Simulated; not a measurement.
# B₂H₂ (singlet): one geometry, many settings at distance B1–H3 = 1.176 Å

What do other methods and options give for B₂H₂ (singlet) at this geometry, and how long do they take?

The runs use an electronic-structure code, Gaussian basis; the settings change from run to run.

15 further runs of the same task are left out: 10 that didn't finish, 5 set aside as unsound or not needed.

## (1) The geometry

The geometry derives from a PBE0/def2-TZVP stationary point (not a proven minimum). One bond is set to the value named and the two fragments are kept rigid.

4 atoms, charge 0, spin multiplicity 1.

Atoms are counted from 1 here; the program's logs count them from 0.

Bond lengths: B1–B2 1.525 Å, B1–H3 1.176 Å, B2–H4 1.176 Å. Angles: B2–B1–H3 180.0°, B1–B2–H4 180.0°.

Coordinates:

```
B     0.0000    0.0000    0.7625
B     0.0000    0.0000   -0.7625
H     0.0000    0.0000    1.9383
H     0.0000    0.0000   -1.9383
```

## (2) MRCISD+Q(4,6)/6-31G

Input file in.yaml:

```yaml
crystal:
  periodic: [false, false, false]
  atoms:
    - {symbol: B, position_ang: [0.000000, 0.000000, 0.762520]}
    - {symbol: B, position_ang: [0.000000, 0.000000, -0.762520]}
    - {symbol: H, position_ang: [0.000000, 0.000000, 1.938254]}
    - {symbol: H, position_ang: [0.000000, 0.000000, -1.938254]}
basis:
  gaussian: {orbitals: 6-31G}
correlation: {method: fic_mrcisd_q, electrons: outside_noble_gas, active_space: {window: {electrons: 4, orbitals: 6}}}
accuracy: high
```

Run with:

```bash
$ dft run in.yaml --threads 1 --pin off --events-out ev --progress --plain --max-ram 2393MiB
```

What it wrote, cut to the lines that bear on the results:

```text
Functional definition: HF
  name "HF"
  cite "Fock, Z. Phys. 61, 126 (1930) doi:10.1007/BF01340294"
  parent pbe
[...]
501 factors; integrals over basis functions are off by at most 3.0e-9 eV
[...]
mean field -1370.17842312 eV, -50.3531283094 hartree, gradient 1.2e-8 eV, S^2 0.000000; 2 other end points of the search recorded, 0 dependent functions left out; unrestricted orbitals would lower it
reference -1370.17842312 eV, -50.3531283094 hartree; 6, 6 occupied and 16, 16 virtual orbitals, 501 factors
state -1371.70919566 eV, -50.4093831625 hartree
contracted CI cycle   1: correlation 0.00000000 eV, 0.0000000000 hartree, residual 9.61e0 eV
contracted CI cycle   2: correlation -1.74842705 eV, -0.0642535089 hartree, residual 1.97e0 eV
contracted CI cycle   3: correlation -1.82798920 eV, -0.0671773640 hartree, residual 6.37e-1 eV
contracted CI cycle   4: correlation -1.83548117 eV, -0.0674526890 hartree, residual 2.17e-1 eV
contracted CI cycle   5: correlation -1.83633261 eV, -0.0674839786 hartree, residual 6.42e-2 eV
contracted CI cycle   6: correlation -1.83642036 eV, -0.0674872034 hartree, residual 1.98e-2 eV
contracted CI cycle   7: correlation -1.83642889 eV, -0.0674875168 hartree, residual 7.57e-3 eV
contracted CI cycle   8: correlation -1.83643006 eV, -0.0674875598 hartree, residual 2.45e-3 eV
contracted CI cycle   9: correlation -1.83643017 eV, -0.0674875641 hartree, residual 7.12e-4 eV
[...]
state -1371.62964178 eV, -50.4064596116 hartree
contracted CI cycle   1: correlation 0.00000000 eV, 0.0000000000 hartree, residual 9.55e0 eV
contracted CI cycle   2: correlation -1.72988488 eV, -0.0635720970 hartree, residual 2.03e0 eV
contracted CI cycle   3: correlation -1.81656341 eV, -0.0667574741 hartree, residual 6.83e-1 eV
contracted CI cycle   4: correlation -1.82564178 eV, -0.0670910981 hartree, residual 2.33e-1 eV
contracted CI cycle   5: correlation -1.82662793 eV, -0.0671273383 hartree, residual 7.52e-2 eV
contracted CI cycle   6: correlation -1.82674917 eV, -0.0671317939 hartree, residual 2.79e-2 eV
contracted CI cycle   7: correlation -1.82676873 eV, -0.0671325127 hartree, residual 1.15e-2 eV
contracted CI cycle   8: correlation -1.82677168 eV, -0.0671326209 hartree, residual 3.94e-3 eV
contracted CI cycle   9: correlation -1.82677199 eV, -0.0671326322 hartree, residual 1.32e-3 eV
contracted CI cycle  10: correlation -1.82677202 eV, -0.0671326336 hartree, residual 4.72e-4 eV
contracted CI cycle  11: correlation -1.82677203 eV, -0.0671326338 hartree, residual 1.65e-4 eV
contracted CI cycle  12: correlation -1.82677203 eV, -0.0671326338 hartree, residual 5.44e-5 eV
contracted CI cycle  13: correlation -1.82677203 eV, -0.0671326338 hartree, residual 1.77e-5 eV
state -1371.62964178 eV, -50.4064596116 hartree; corrected -1373.53476276 eV, -50.4764715162 hartree
state -1371.70919566 eV, -50.4093831625 hartree; corrected -1373.62350362 eV, -50.4797326825 hartree
the orbitals are reached from a further start. From the first start the search ends at -1371.62963980 eV, -50.4064595387 hartree
Total energy: -1373.62350362 eV, -50.4797326825 hartree
```

It took 1.9 s on 1 thread of Arm Neoverse V1, shared host.

From the report: 28 determinants; active occupations 1.98, 0.97, 0.97, 0.03, 0.03, 0.02.

## (3) CCSD(T) on UHF/def2-SVP

Changes to in.yaml since step 2:

```diff
@@ -8,4 +8,5 @@
 basis:
-  gaussian: {orbitals: 6-31G}
-correlation: {method: fic_mrcisd_q, electrons: outside_noble_gas, active_space: {window: {electrons: 4, orbitals: 6}}}
-accuracy: high
+  gaussian: {orbitals: def2-SVP}
+magnetization: {spin_polarized: true, initial_magnetization: 0}
+correlation: {method: ccsd_t, electrons: outside_noble_gas, diis_vectors: 1}
+output: {forces: true}
```

The command is unchanged.

What it wrote, cut to the lines that bear on the results:

```text
Functional definition: HF
  name "HF"
  cite "Fock, Z. Phys. 61, 126 (1930) doi:10.1007/BF01340294"
  parent pbe
[...]
394 factors; integrals over basis functions are off by at most 1.3e-3 eV
[...]
mean field -1370.54007016 eV, -50.3664185930 hartree, gradient 1.9e-6 eV, S^2 1.005570; 13 other end points of the search recorded, 0 dependent functions left out
determinant -1370.54007016 eV, -50.3664185930 hartree, with singles and doubles -1374.89267964 eV, -50.5263740411 hartree
determinant -1369.59886215 eV, -50.3318298367 hartree, with singles and doubles -1374.33058393 eV, -50.5057174046 hartree
2 core orbitals not correlated: weight in the atoms' cores, before any rotation towards them, 1.000 or more for the frozen orbitals, at most 0.000 for the correlated occupied ones
reference -1370.54007016 eV, -50.3664185930 hartree; 4, 4 occupied and 32, 32 virtual orbitals, 394 factors
second order -3.49991569 eV of doubles, -0.00000000 eV of singles
cycle   1  -4.35394860 eV  change   -1.3e-3 eV  update   2.9e-3
[...]
cycle  23  -4.36071109 eV  change   -3.4e-7 eV  update   6.5e-7
perturbative correction -0.16472788 eV, -0.0060536381 hartree
WARN: the results are in doubt because among natural orbitals full CI differs from the method by +0.660 eV
[...]
Total energy: -1375.06550914 eV, -50.5327254079 hartree
Atom 0 at     0.000000     0.000000     0.762520 Å, force     0.000000    -0.000000    -0.067227 eV/Å
Atom 1 at     0.000000     0.000000    -0.762520 Å, force    -0.000000     0.000000     0.067227 eV/Å
Atom 2 at     0.000000     0.000000     1.938254 Å, force     0.000000     0.000000     0.418344 eV/Å
Atom 3 at     0.000000     0.000000    -1.938254 Å, force    -0.000000     0.000000    -0.418344 eV/Å
Dipole moment:    -0.000000    -0.000000     0.000000 e Å
In doubt: among natural orbitals full CI differs from the method by +0.660 eV
```

It took 2.3 s on 1 thread of Arm Neoverse V1, shared host.

From the report: ⟨S²⟩ of the determinant 1.006 (pure singlet: 0.00); correlation -4.5254 eV; T1 0.010; largest double amplitude 0.17. The determinant is far from a pure spin state, so its energy mixes those of several spin states (harmless only where they are near-degenerate, as at dissociation). The program marks this result as in doubt; its last lines say why.

## (4) CASCI(6,4)/6-31G

Changes to in.yaml since step 3:

```diff
@@ -8,5 +8,3 @@
 basis:
-  gaussian: {orbitals: def2-SVP}
-magnetization: {spin_polarized: true, initial_magnetization: 0}
-correlation: {method: ccsd_t, electrons: outside_noble_gas, diis_vectors: 1}
-output: {forces: true}
+  gaussian: {orbitals: 6-31G}
+correlation: {active_space: {window: {electrons: 6, orbitals: 4}, fixed_orbitals: true}}
```

Same command.

What it wrote:

```text
Functional definition: HF
  name "HF"
  cite "Fock, Z. Phys. 61, 126 (1930) doi:10.1007/BF01340294"
  parent pbe
  exchange = exact_x
  correlation = 0
316 factors; integrals over basis functions are off by at most 2.2e-4 eV
mean field evaluation 1: about -1369.4931 eV, gradient 1.1e1 eV
mean field evaluation 2: about -1369.4960 eV, gradient 1.1e1 eV
mean field evaluation 4: about -1370.1781 eV, gradient 2.5e-1 eV
mean field evaluation 8: about -1370.1784 eV, gradient 1.2e-4 eV
mean field evaluation 16: about -1370.1784 eV, gradient 8.3e-7 eV
mean field -1370.17842960 eV, -50.3531285474 hartree, gradient 1.7e-6 eV, S^2 0.000000; 2 other end points of the search recorded, 0 dependent functions left out
reference -1370.17842960 eV, -50.3531285474 hartree; 6, 6 occupied and 16, 16 virtual orbitals, 316 factors
state -1370.46026989 eV, -50.3634859872 hartree
Total energy: -1370.46026989 eV, -50.3634859872 hartree
```

Wall time 0.09 s (1 thread of Arm Neoverse V1, shared host).

From the report: 4 determinants; active occupations 2.00, 2.00, 1.39, 0.61.

## (5) CCSDT on RHF/6-31G

Changes to in.yaml since step 4:

```diff
@@ -9,2 +9,4 @@
   gaussian: {orbitals: 6-31G}
-correlation: {active_space: {window: {electrons: 6, orbitals: 4}, fixed_orbitals: true}}
+magnetization: {spin_polarized: false}
+correlation: {method: ccsdt, electrons: outside_noble_gas}
+scf: {omitted_lower_state_checks: [cluster_reference]}
```

Launched as before.

What it wrote, cut to the lines that bear on the results:

```text
Functional definition: HF
  name "HF"
  cite "Fock, Z. Phys. 61, 126 (1930) doi:10.1007/BF01340294"
  parent pbe
[...]
480 factors; integrals over basis functions are off by at most 1.5e-7 eV
[...]
mean field -1370.17842310 eV, -50.3531283085 hartree, gradient 1.7e-6 eV, S^2 0.000000; 2 other end points of the search recorded, 0 dependent functions left out; unrestricted orbitals would lower it
2 core orbitals not correlated: weight in the atoms' cores, before any rotation towards them, 1.000 or more for the frozen orbitals, at most 0.000 for the correlated occupied ones
reference -1370.17842310 eV, -50.3531283085 hartree; 4, 4 occupied and 16, 16 virtual orbitals, 480 factors
second order -2.44954733 eV of doubles, -0.00000000 eV of singles
cycle   1  -2.94227805 eV  change   -4.9e-1 eV  update   6.9e-2
[...]
cycle  21  -3.41345151 eV  change    4.9e-8 eV  update   7.1e-8
WARN: these amplitudes may be one of several solutions (largest doubles amplitude 0.84, level shift 0.00 eV)
Total energy: -1373.59187461 eV, -50.4785703378 hartree
Checks for a lower state left out: cluster_reference
```

It took 0.57 s on 1 thread of Arm Neoverse V1, shared host.

From the report: correlation -3.4135 eV; T1 0.010; largest double amplitude 0.84. The report flags that the cluster equations may have other roots.

## (6) BCCD on UHF/6-31G

Changes to in.yaml since step 5:

```diff
@@ -9,4 +9,4 @@
   gaussian: {orbitals: 6-31G}
-magnetization: {spin_polarized: false}
-correlation: {method: ccsdt, electrons: outside_noble_gas}
-scf: {omitted_lower_state_checks: [cluster_reference]}
+magnetization: {spin_polarized: true, initial_magnetization: 0}
+correlation: {method: bccd, electrons: outside_noble_gas}
+scf: {lower_state_search: off}
```

The command is unchanged.

What it wrote, cut to the lines that bear on the results:

```text
Functional definition: HF
  name "HF"
  cite "Fock, Z. Phys. 61, 126 (1930) doi:10.1007/BF01340294"
  parent pbe
[...]
316 factors; integrals over basis functions are off by at most 2.2e-4 eV
[...]
mean field -1370.17842960 eV, -50.3531285474 hartree, gradient 1.1e-6 eV, S^2 0.000000; 0 other end points of the search recorded, 0 dependent functions left out
2 core orbitals not correlated: weight in the atoms' cores, before any rotation towards them, 1.000 or more for the frozen orbitals, at most 0.000 for the correlated occupied ones
reference -1370.17842960 eV, -50.3531285474 hartree; 4, 4 occupied and 16, 16 virtual orbitals, 316 factors
second order -2.44951931 eV of doubles, -0.00000000 eV of singles
cycle   1  -2.94852089 eV  change   -5.0e-1 eV  update   6.5e-2
[...]
cycle  11  -3.22109322 eV  change    6.0e-7 eV  update   5.8e-6
Total energy: -1373.39952282 eV, -50.4715015399 hartree
Checks for a lower state left out: stability, starts, cluster_reference, orbital_swaps, neighbouring_geometries, increment
```

Run time: 0.33 s. Hardware: 1 thread of Arm Neoverse V1, shared host.

From the report: ⟨S²⟩ of the determinant 0.000 (pure singlet: 0.00); correlation -3.2211 eV; largest double amplitude 0.17.

## (7) CCSD on UHF/STO-3G

Changes to in.yaml since step 6:

```diff
@@ -8,5 +8,5 @@
 basis:
-  gaussian: {orbitals: 6-31G}
+  gaussian: {orbitals: STO-3G}
 magnetization: {spin_polarized: true, initial_magnetization: 0}
-correlation: {method: bccd, electrons: outside_noble_gas}
+correlation: {method: ccsd, electrons: valence}
 scf: {lower_state_search: off}
```

The command is unchanged.

What it wrote, cut to the lines that bear on the results:

```text
Functional definition: HF
  name "HF"
  cite "Fock, Z. Phys. 61, 126 (1930) doi:10.1007/BF01340294"
  parent pbe
[...]
152 factors; integrals over basis functions are off by at most 2.0e-4 eV
[...]
a density is far from that of the atoms, so the factors are made again for it
157 factors; integrals over basis functions are off by at most 7.2e-6 eV
[...]
mean field -1352.01277441 eV, -49.6855530324 hartree, gradient 1.3e-6 eV, S^2 0.000000; 1 other end points of the search recorded, 0 dependent functions left out
2 core orbitals not correlated: weight in the atoms' cores, before any rotation towards them, 1.000 or more for the frozen orbitals, at most 0.000 for the correlated occupied ones
reference -1352.01277441 eV, -49.6855530324 hartree; 4, 4 occupied and 6, 6 virtual orbitals, 157 factors
second order -2.19239957 eV of doubles, -0.00000000 eV of singles
cycle   1  -2.75228222 eV  change   -5.6e-1 eV  update   7.1e-2
[...]
cycle  11  -3.11153151 eV  change   -6.5e-6 eV  update   4.9e-6
Total energy: -1355.12430592 eV, -49.7998997064 hartree
Checks for a lower state left out: stability, starts, cluster_reference, orbital_swaps, neighbouring_geometries, increment
```

It took 0.18 s on 1 thread of Arm Neoverse V1, shared host.

From the report: ⟨S²⟩ of the determinant 0.000 (pure singlet: 0.00); correlation -3.1115 eV; T1 0.003; largest double amplitude 0.23.

## (8) CASSCF(2,4)/6-31G*

Changes to in.yaml since step 7:

```diff
@@ -8,5 +8,3 @@
 basis:
-  gaussian: {orbitals: STO-3G}
-magnetization: {spin_polarized: true, initial_magnetization: 0}
-correlation: {method: ccsd, electrons: valence}
-scf: {lower_state_search: off}
+  gaussian: {orbitals: "6-31G*"}
+correlation: {active_space: {window: {electrons: 2, orbitals: 4}, states: [{multiplicity: 1, weights: [1, 0.5, 0.5]}, {multiplicity: 3, weights: [1]}]}}
```

The command is unchanged.

What it wrote, cut to the lines that bear on the results:

```text
Functional definition: HF
  name "HF"
  cite "Fock, Z. Phys. 61, 126 (1930) doi:10.1007/BF01340294"
  parent pbe
[...]
578 factors; integrals over basis functions are off by at most 1.9e-7 eV
[...]
mean field -1370.57701608 eV, -50.3677763303 hartree, gradient 5.8e-6 eV, S^2 0.000000; 2 other end points of the search recorded, 0 dependent functions left out
reference -1370.57701608 eV, -50.3677763303 hartree; 6, 6 occupied and 28, 28 virtual orbitals, 578 factors
state -1371.49018181 eV, -50.4013345520 hartree
state -1371.49018181 eV, -50.4013345520 hartree
state -1370.84293444 eV, -50.3775486498 hartree
state -1372.18063481 eV, -50.4267082319 hartree
an earlier search ended where averaged states of different weights were degenerate, so these states were given the mean of their weights and the orbitals were optimised with it
Total energy: -1371.61245825 eV, -50.4058281282 hartree
```

It took 0.33 s on 1 thread of Arm Neoverse V1, shared host.

From the report: 16 determinants; active occupations (of the averaged states) 0.97, 0.97, 0.03, 0.03.

## (9) CCSD(T)/6-31G

Changes to in.yaml since step 8:

```diff
@@ -8,3 +8,5 @@
 basis:
-  gaussian: {orbitals: "6-31G*"}
-correlation: {active_space: {window: {electrons: 2, orbitals: 4}, states: [{multiplicity: 1, weights: [1, 0.5, 0.5]}, {multiplicity: 3, weights: [1]}]}}
+  gaussian: {orbitals: 6-31G}
+magnetization: {spin_polarized: false}
+hamiltonian: {xc: {name: PBE}}
+correlation: {method: ccsd_t, electrons: all}
```

Launched as before.

What it wrote, cut to the lines that bear on the results:

```text
Functional definition: PBE
  name "PBE"
  cite "Perdew, Burke & Ernzerhof, Phys. Rev. Lett. 77, 3865 (1996) doi:10.1103/PhysRevLett.77.3865"
  parent pbe
[...]
316 factors; integrals over basis functions are off by at most 2.2e-4 eV
[...]
mean field -1377.41248319 eV, -50.6189751135 hartree, gradient 4.8e-7 eV, S^2 0.000000; 2 other end points of the search recorded, 0 dependent functions left out; unrestricted orbitals would lower it
unrestricted determinant -1371.03555757 eV, -50.3846274192 hartree, S^2 1.0000
reference -1369.99692528 eV, -50.3464583867 hartree; 6, 6 occupied and 16, 16 virtual orbitals, 316 factors
second order -2.62230028 eV of doubles, -0.15519372 eV of singles
cycle   1  -3.21041143 eV  change   -4.4e-1 eV  update   6.1e-2
[...]
cycle  11  -3.46217690 eV  change    2.6e-6 eV  update   5.9e-6
perturbative correction -0.09831380 eV, -0.0036129654 hartree
Total energy: -1373.55741598 eV, -50.4773040066 hartree
```

It took 0.87 s on 1 thread of Arm Neoverse V1, shared host.

From the report: correlation -3.5605 eV; T1 0.009; largest double amplitude 0.17. The orbitals are Kohn-Sham ones, so correlation energy and T1 don't compare with those on Hartree-Fock orbitals.

## (10) CCSD/cc-pVDZ

Changes to in.yaml since step 9:

```diff
@@ -8,5 +8,8 @@
 basis:
-  gaussian: {orbitals: 6-31G}
+  gaussian: {orbitals: cc-pVDZ}
 magnetization: {spin_polarized: false}
-hamiltonian: {xc: {name: PBE}}
-correlation: {method: ccsd_t, electrons: all}
+hamiltonian: {xc: {name: PBE0}}
+correlation: {method: ccsd, electrons: outside_noble_gas}
+accuracy: high
+scf: {lower_state_search: off}
+output: {forces: true}
```

Launched as before.

What it wrote, cut to the lines that bear on the results:

```text
Functional definition: PBE0
  name "PBE0"
  cite "Adamo & Barone, J. Chem. Phys. 110, 6158 (1999) doi:10.1063/1.478522"
  cite "Perdew, Burke & Ernzerhof, Phys. Rev. Lett. 77, 3865 (1996) doi:10.1103/PhysRevLett.77.3865"
  parent pbe
[...]
730 factors; integrals over basis functions are off by at most 3.0e-9 eV
[...]
mean field -1378.16640447 eV, -50.6466812097 hartree, gradient 1.7e-8 eV, S^2 0.000000; 0 other end points of the search recorded, 0 dependent functions left out; unrestricted orbitals would lower it
2 core orbitals not correlated: weight in the atoms' cores, before any rotation towards them, 1.000 or more for the frozen orbitals, at most 0.000 for the correlated occupied ones
reference -1370.64527444 eV, -50.3702847790 hartree; 4, 4 occupied and 32, 32 virtual orbitals, 730 factors
second order -3.92515106 eV of doubles, -0.09567204 eV of singles
cycle   1  -4.60335987 eV  change   -5.9e-1 eV  update   6.1e-2
[...]
cycle  24  -4.86829111 eV  change  -4.3e-10 eV  update  3.7e-10
[...]
Total energy: -1375.51356556 eV, -50.5491911776 hartree
Atom 0 at     0.000000     0.000000     0.762520 Å, force     0.000000     0.000000     0.625771 eV/Å
Atom 1 at     0.000000     0.000000    -0.762520 Å, force    -0.000000    -0.000000    -0.625771 eV/Å
Atom 2 at     0.000000     0.000000     1.938254 Å, force    -0.000000     0.000000     0.364322 eV/Å
Atom 3 at     0.000000     0.000000    -1.938254 Å, force     0.000000     0.000000    -0.364322 eV/Å
Dipole moment:     0.000000    -0.000000    -0.000000 e Å
Checks for a lower state left out: starts, cluster_reference, orbital_swaps, neighbouring_geometries, increment
```

Run time: 3.3 s. Hardware: 1 thread of Arm Neoverse V1, shared host.

From the report: correlation -4.8683 eV; T1 0.008; largest double amplitude 0.15. The orbitals are Kohn-Sham ones, so correlation energy and T1 don't compare with those on Hartree-Fock orbitals.

## (11) The runs in one table

Where basis and cores are those of an earlier FCI/6-31G run (-1373.6216 eV), and the state is the same kind, the miss against it is given. † marks a result that the program doubts.

```csv
level,correlated,functions,energy (eV),from FCI (meV),time
"MRCISD+Q(4,6)/6-31G",outside noble gas,22,-1373.6235,-1.9,1.9 s
CCSD(T) on UHF/def2-SVP †,outside noble gas,38,-1375.0655,,2.3 s
"CASCI(6,4)/6-31G",,22,-1370.4603,3161.4,0.09 s
CCSDT on RHF/6-31G †,outside noble gas,22,-1373.5919,29.8,0.57 s
BCCD on UHF/6-31G,outside noble gas,22,-1373.3995,222.1,0.33 s
CCSD on UHF/STO-3G,valence,12,-1355.1243,,0.18 s
"CASSCF(2,4)/6-31G* (mean of several states)",,34,-1371.6125,,0.33 s
CCSD(T)/6-31G (on PBE orbitals),all,22,-1373.5574,,0.87 s
CCSD/cc-pVDZ (on PBE0 orbitals),outside noble gas,38,-1375.5136,,3.3 s
```

## (12) Summary of results

```
quantity                                   value
    runs                                       9
quickest                CASCI(6,4)/6-31G, 0.09 s
 slowest  CCSD/cc-pVDZ (on PBE0 orbitals), 3.3 s
```

**Reading.** Total energies in different bases, with other cores or another treatment of relativity can't be set against each other. CCSD/cc-pVDZ (on PBE0 orbitals) took 37 times as long as CASCI(6,4)/6-31G; the jobs differ in more than the method. Among the correlated runs with a miss given, it spans -2 to +222 meV. Hartree-Fock, CASSCF and CASCI lack dynamic correlation by design.
